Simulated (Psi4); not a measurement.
# A workflow on NO2 (nitrogen dioxide)

Aim: a geometry optimisation (doublet NO2, UBP86/6-311G**), then a single-point energy (singlet [NO2]+, BP86/6-311G**), then a geometry optimisation (singlet [NO2]+, BP86/6-311G**), then a single-point energy (doublet NO2, UBP86/6-311G**) of NO2. 

The calculation is run with Psi4 1.11.

**The experiment to reproduce.**

NIST CCCBDB quotes, for the gas: dipole moment 0.32 D.

How close the calculation comes is told below.

## 1. Starting point

The species is NO2 (3 atoms), meant as a doublet with charge 0. SMILES: `[O]N=O`. Geometry: relaxed at GFN2-xTB. The run starts from this shape.

Bond lengths: O1–N2 1.181 Å, N2–O3 1.181 Å. Angles: O1–N2–O3 137.9°.

## 2. A structure relaxation at UBP86/6-311G(d,p) (density fitting) (run 1)

The input, calc.inp:

```
memory 1600 mb

molecule {
  0 2
  O      0.201690    -1.092400    -0.004860
  N     -0.247880    -0.008390    -0.136210
  O      0.046180     1.100790     0.141070
  symmetry c1
}

set globals {
  basis     6-311G**
  reference uks
}

optimize('bp86')
```

Launch:

```
$ psi4 -i calc.inp -o calc.out -n 1
```

calc.out:

```text
[...]
  Running in c1 symmetry.
[...]
  Nuclear repulsion =   65.567001235854434
[...]
  Multiplicity = 2
[...]
  Nalpha       = 12
  Nbeta        = 11
[...]
    Number of basis functions: 54
[...]
   @DF-UKS iter   1:  -205.07314117216768   -1.28797e-02   9.50046e-03 DIIS/ADIIS
[...]
   @DF-UKS iter   8:  -205.15800762220215   -4.12115e-12   9.86225e-09 DIIS
[...]
   @S^2 Observed:                7.514408687E-01
[...]
    Orbital Energies [Eh]
    ---------------------
    Alpha Occupied:
       1A    -18.869799     2A    -18.869780     3A    -14.221370
       4A     -1.183378     5A     -1.046187     6A     -0.609822
       7A     -0.514098     8A     -0.513006     9A     -0.510134
      10A     -0.341184    11A     -0.328648    12A     -0.237424
    Alpha Virtual:
      13A     -0.131980    14A      0.143706    15A      0.304353
      16A      0.482198    17A      0.483436    18A      0.512289
      19A      0.523070    20A      0.652422    21A      0.678387
      22A      0.713588    23A      0.733569    24A      0.769109
      25A      0.792327    26A      1.228919    27A      1.282881
[...]
  @DF-UKS Final Energy:  -205.15800762220215
   => Energetics <=
    Nuclear Repulsion Energy =             64.2011351789405751
    One-Electron Energy =                -407.4451221846196631
    Two-Electron Energy =                 162.0651600282716913
    DFT Exchange-Correlation Energy =     -23.9791806447947877
    Empirical Dispersion Energy =           0.0000000000000000
    VV10 Nonlocal Energy =                  0.0000000000000000
    Total Energy =                       -205.1580076222021489
[...]
 Multipole Moments:
 ------------------------------------------------------------------------------------
     Multipole            Electronic (a.u.)      Nuclear  (a.u.)        Total (a.u.)
 ------------------------------------------------------------------------------------
 L = 1.  Multiply by 2.5417464519 to convert [e a0] to [Debye]
 Dipole X            :         -0.0870303            0.0023506           -0.0846797
 Dipole Y            :         -0.0025688            0.0000709           -0.0024979
 Dipole Z            :         -0.0000000            0.0000000           -0.0000000
 Magnitude           :                                                    0.0847165
[...]
  -Total Gradient:
     Atom            X                  Y                   Z
    ------   -----------------  -----------------  -----------------
       1        0.000021951273    -0.000075487550     0.000000000000
       2       -0.000038745435     0.000031980713     0.000000000000
       3        0.000004198929     0.000043122240     0.000000000000
[...]
    Final optimized geometry and variables:
    Molecular point group: c1
    Full point group: Cs
    Geometry (in Angstrom), charge = 0, multiplicity = 2:
    O            0.178282697315    -1.107789419535    -0.000000000000
    N           -0.330551924484    -0.009969953819    -0.000000000000
    O            0.111105722126     1.116517818808     0.000000000000
    Psi4 run time: 0:00:08.91
[...]
```

The script printed:

```text
Optimizer: Optimization complete!
```

Wall time 10 s (1 thread of AMD EPYC 7B13 (Zen 3), shared host); peak memory 0.32 GiB.

Step by step:

| step | energy from the first frame kept (eV) | largest force (eV/Å) |
| --- | --- | --- |
| 0 | 0.0000 | 2.5460 |
| 1 | -0.0784 | 0.7217 |
| 2 | -0.0846 | 0.0879 |
| 3 | -0.0849 | 0.0040 |

After the run. Bond lengths: O1–N2 1.210 Å, N2–O3 1.210 Å. Angles: O1–N2–O3 133.7°.

## 3. The singlet cation: a single-point energy at BP86/6-311G(d,p) (density fitting) (run 2)

The input, no2.inp:

```
memory 1.6 GB

molecule mol {
  1 1
  O      0.216043    -1.102729     0.001889
  N     -0.278959    -0.009564    -0.153301
  O      0.059036     1.112147     0.149284
  symmetry c1
}


energy("bp86/6-311G**")
```

Launch:

```
$ psi4 -n 1 no2.inp no2.out
```

no2.out:

```text
[...]
  Running in c1 symmetry.
[...]
  Nuclear repulsion =   64.201156304257040
[...]
  Multiplicity = 1
[...]
  Nalpha       = 11
  Nbeta        = 11
[...]
    Number of basis functions: 54
[...]
   @DF-RKS iter   1:  -204.66276764444882    2.94774e-01   8.59238e-03 ADIIS/DIIS
[...]
   @DF-RKS iter   9:  -204.73989097783840   -2.61710e-09   7.69890e-08 DIIS
[...]
    Orbital Energies [Eh]
    ---------------------
    Doubly Occupied:
       1A    -19.290745     2A    -19.290727     3A    -14.640276
       4A     -1.565693     5A     -1.430705     6A     -0.973238
       7A     -0.878638     8A     -0.878638     9A     -0.875387
      10A     -0.704678    11A     -0.692929
[...]
  @DF-RKS Final Energy:  -204.73989097783840
   => Energetics <=
    Nuclear Repulsion Energy =             64.2011563042570401
    One-Electron Energy =                -398.5853039918067680
    Two-Electron Energy =                 153.1443020563727373
    DFT Exchange-Correlation Energy =     -23.5000453466614232
    Empirical Dispersion Energy =           0.0000000000000000
    VV10 Nonlocal Energy =                  0.0000000000000000
    Total Energy =                       -204.7398909778383995
[...]
 Multipole Moments:
 ------------------------------------------------------------------------------------
     Multipole            Electronic (a.u.)      Nuclear  (a.u.)        Total (a.u.)
 ------------------------------------------------------------------------------------
 L = 1.  Multiply by 2.5417464519 to convert [e a0] to [Debye]
 Dipole X            :         -0.1783689            0.0023506           -0.1760183
 Dipole Y            :         -0.0053437            0.0000709           -0.0052728
 Dipole Z            :         -0.0000000            0.0000000           -0.0000000
 Magnitude           :                                                    0.1760973
[...]
```

Wall time 2.6 s (1 thread of AMD EPYC 7B13 (Zen 3), shared host); peak memory 0.28 GiB.

## 4. The singlet cation: a structure relaxation at BP86/6-311G(d,p) (density fitting) (run 3)

The input, no2.py:

```python
import psi4

psi4.set_memory(1600000000)
psi4.set_num_threads(1)
psi4.set_output_file('output.dat', False)

mol = psi4.geometry("""
1 1
O
N 1 1.210009
O 2 1.209973 1 133.72402
symmetry c1
""")

psi4.set_options({
    'basis': '6-311G**',
    'reference': 'rks',
})

energy_value, wavefunction = psi4.optimize('bp86', return_wfn=True)
print(f'bp86 energy: {energy_value:.10f} Eh')
print(mol.to_string(dtype='xyz', units='Angstrom'))
```

Launch:

```
$ python no2.py
```

output.dat:

```text
[...]
  Running in c1 symmetry.
[...]
  Nuclear repulsion =   64.201134943567482
[...]
  Multiplicity = 1
[...]
  Nalpha       = 11
  Nbeta        = 11
[...]
    Number of basis functions: 54
[...]
   @DF-RKS iter   1:  -204.66276751043668    2.94773e-01   8.59238e-03 DIIS/ADIIS
[...]
   @DF-RKS iter  12:  -204.80522740346387   -1.70530e-13   2.59903e-09 DIIS
[...]
    Orbital Energies [Eh]
    ---------------------
    Doubly Occupied:
       1A    -19.289259     2A    -19.289230     3A    -14.646045
       4A     -1.613614     5A     -1.515633     6A     -0.947396
       7A     -0.920662     8A     -0.920662     9A     -0.882813
      10A     -0.721308    11A     -0.721308
[...]
  @DF-RKS Final Energy:  -204.80522740346387
   => Energetics <=
    Nuclear Repulsion Energy =             67.3210648373913898
    One-Electron Energy =                -404.3785979983872494
    Two-Electron Energy =                 155.8821693225655736
    DFT Exchange-Correlation Energy =     -23.6298635650336237
    Empirical Dispersion Energy =           0.0000000000000000
    VV10 Nonlocal Energy =                  0.0000000000000000
    Total Energy =                       -204.8052274034638742
[...]
 Multipole Moments:
 ------------------------------------------------------------------------------------
     Multipole            Electronic (a.u.)      Nuclear  (a.u.)        Total (a.u.)
 ------------------------------------------------------------------------------------
 L = 1.  Multiply by 2.5417464519 to convert [e a0] to [Debye]
 Dipole X            :          0.0000000            0.0000000            0.0000000
 Dipole Y            :          0.0000026           -0.0000000            0.0000025
 Dipole Z            :          0.0001324           -0.0000002            0.0001322
 Magnitude           :                                                    0.0001322
[...]
  -Total Gradient:
     Atom            X                  Y                   Z
    ------   -----------------  -----------------  -----------------
       1       -0.000000000019    -0.000000708547     0.000030200394
       2        0.000000000037     0.000001418127     0.000171485178
       3       -0.000000000019    -0.000000706626    -0.000201687879
[...]
    Final optimized geometry and variables:
    Molecular point group: c1
    Full point group: C_inf_v
    Geometry (in Angstrom), charge = 1, multiplicity = 1:
    O
    N             1    1.131955
    O             2    1.131869      1  179.999427
[...]
```

Standard output:

```text
Optimizer: Optimization complete!
bp86 energy: -204.8052274035 Eh
3
1 1 NO2
O                     0.000000000000     0.000003936291    -1.131925081318
N                     0.000000000000     0.000003936291     0.000029976442
O                     0.000000000000    -0.000007382398     1.131898837831
```

Run time: 12 s. Hardware: 1 thread of AMD EPYC 7B13 (Zen 3), shared host; peak memory 0.32 GiB.

The path in brief:

| step | energy from the first frame kept (eV) | largest force (eV/Å) |
| --- | --- | --- |
| 0 | 0.0000 | 8.6772 |
| 1 | -1.3463 | 3.7028 |
| 2 | -1.7185 | 2.4557 |
| 3 | -1.7492 | 1.3546 |
| 4 | -1.7742 | 0.7385 |
| 5 | -1.7775 | 0.2136 |
| 6 | -1.7779 | 0.0104 |

After the run. Bond lengths: O1–N2 1.132 Å, N2–O3 1.132 Å. Angles: O1–N2–O3 180.0°.

## 5. A single-point energy at UBP86/6-311G(d,p) (density fitting) (run 4)

The input, no2.xyz:

```xyz
3
NO2
O      0.550834     0.104482    -0.983395
N      0.010719     0.000357     0.005926
O     -0.529359    -0.103749     0.995170
```

The input, job.py:

```python
import psi4

psi4.set_memory(1600000000)
psi4.set_num_threads(1)
psi4.set_output_file('no2.out', False)

with open('no2.xyz') as f:
    atoms = ''.join(f.readlines()[2:])
mol = psi4.geometry('0 2\n' + atoms + 'symmetry c1')

psi4.set_options({
    'basis': '6-311G**',
    'reference': 'uks',
})

energy_value = psi4.energy('bp86')
print(f'total energy {energy_value:.8f} hartree = {energy_value * 27.211386:.5f} eV')
```

Launch:

```
$ python job.py
```

no2.out:

```text
[...]
  Running in c1 symmetry.
[...]
  Nuclear repulsion =   67.321079361467781
[...]
  Multiplicity = 2
[...]
  Nalpha       = 12
  Nbeta        = 11
[...]
    Number of basis functions: 54
[...]
   @DF-UKS iter   1:  -204.99256264607803    2.44684e-01   9.54114e-03 ADIIS/DIIS
[...]
   @DF-UKS iter   8:  -205.07678615377742   -3.50048e-07   6.13333e-07 DIIS
[...]
   @S^2 Observed:                7.515166787E-01
[...]
    Orbital Energies [Eh]
    ---------------------
    Alpha Occupied:
       1A    -18.861615     2A    -18.861589     3A    -14.181530
       4A     -1.214458     5A     -1.113437     6A     -0.577349
       7A     -0.542126     8A     -0.540754     9A     -0.509944
      10A     -0.349491    11A     -0.348485    12A     -0.085542
    Alpha Virtual:
      13A     -0.078079    14A      0.047416    15A      0.417711
      16A      0.474721    17A      0.475251    18A      0.524481
      19A      0.576235    20A      0.645738    21A      0.707505
      22A      0.708575    23A      0.827226    24A      0.831263
      25A      0.886223    26A      1.295508    27A      1.627393
[...]
  @DF-UKS Final Energy:  -205.07678615377742
   => Energetics <=
    Nuclear Repulsion Energy =             67.3210793614677812
    One-Electron Energy =                -413.3964860196663267
    Two-Electron Energy =                 165.1264672479754836
    DFT Exchange-Correlation Energy =     -24.1278467435543860
    Empirical Dispersion Energy =           0.0000000000000000
    VV10 Nonlocal Energy =                  0.0000000000000000
    Total Energy =                       -205.0767861537774195
[...]
 Multipole Moments:
 ------------------------------------------------------------------------------------
     Multipole            Electronic (a.u.)      Nuclear  (a.u.)        Total (a.u.)
 ------------------------------------------------------------------------------------
 L = 1.  Multiply by 2.5417464519 to convert [e a0] to [Debye]
 Dipole X            :         -0.0000012           -0.0000000           -0.0000012
 Dipole Y            :          0.0000056            0.0000000            0.0000057
 Dipole Z            :          0.0001416           -0.0000002            0.0001413
 Magnitude           :                                                    0.0001415
[...]
```

On the terminal:

```text
total energy -205.07678615 hartree = -5580.42359 eV
```

It took 2.9 s on 1 thread of AMD EPYC 7B13 (Zen 3), shared host; peak memory 0.29 GiB.

## 6. What came out

```
                                                               quantity          value
                         run 1, UBP86/6-311G**: total energy at the end  -205.15801 Eh
                                   run 1, UBP86/6-311G**: dipole moment         0.22 D
              run 1, UBP86/6-311G**: HOMO energy (highest over α and β)       -6.46 eV
               run 1, UBP86/6-311G**: LUMO energy (lowest over α and β)       -5.03 eV
                                            run 1, UBP86/6-311G**: ⟨S²⟩          0.751
                                    singlet cation, run 2: total energy  -204.73989 Eh
                                     singlet cation, run 2: HOMO energy      -18.86 eV
                                     singlet cation, run 2: LUMO energy      -16.32 eV
                                   singlet cation, run 2: HOMO–LUMO gap        2.54 eV
                         singlet cation, run 3: total energy at the end  -204.80523 Eh
                                     singlet cation, run 3: HOMO energy      -19.63 eV
                                     singlet cation, run 3: LUMO energy      -12.48 eV
                                   singlet cation, run 3: HOMO–LUMO gap        7.14 eV
                                    run 4, UBP86/6-311G**: total energy  -205.07679 Eh
                                   run 4, UBP86/6-311G**: dipole moment         0.00 D
              run 4, UBP86/6-311G**: HOMO energy (highest over α and β)       -2.33 eV
               run 4, UBP86/6-311G**: LUMO energy (lowest over α and β)       -2.12 eV
                                            run 4, UBP86/6-311G**: ⟨S²⟩          0.752
adiabatic ionisation energy (to the singlet cation, no zero-point term)       9.600 eV
```

In words: The adiabatic ionisation energy (to the singlet cation, no zero-point term) is 9.60 eV (221 kcal/mol). The optimisation (run 1, UBP86/6-311G**) took 4 steps and changed the energy by -0.085 eV. At UBP86/6-311G**: Experiment gives 0.32 D for the dipole moment (NIST CCCBDB), so the computed value is 0.10 D (33 %) too low. The optimisation (singlet cation, run 3) took 7 steps and changed the energy by -1.778 eV.
